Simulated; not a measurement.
With r²SCAN in a plane-wave PAW code, HfSi in the orthorhombic phase (Pnma; Hf on 4c, Si on 4c) relaxes to a = 6.862 Å, b = 3.775 Å, c = 5.226 Å. Against the elements it lies at -0.86 eV/atom, with no fitted shifts.

Electronic character: metallic (no gap).

Measured, for comparison: ΔH_f (eV/atom) -0.73 [room temperature; 298 K; as given in Amanda Wang, Ryan Kingsbury, Matthew McDermott et al., Scientific Reports (2021), doi:10.1038/s41598-021-94550-5] against -0.86. The calculation is for a static lattice.

The first step of the workflow began from a Materials Project structure, measured or hypothetical; the Crystallography Open Database files this formula in space group No. 62, but the cells were not matched. Whether it is the stable phase at ambient conditions was not checked. Symmetry was held in the r²SCAN relaxation; its stability against distortions is not shown here. The run is not spin-polarised. The references are the lowest solids computed at this level, not always the standard phases. Scalar-relativistic: spin–orbit coupling is off unless named, which matters more the heavier the elements.

Potentials: the later of the program's two PAW sets.
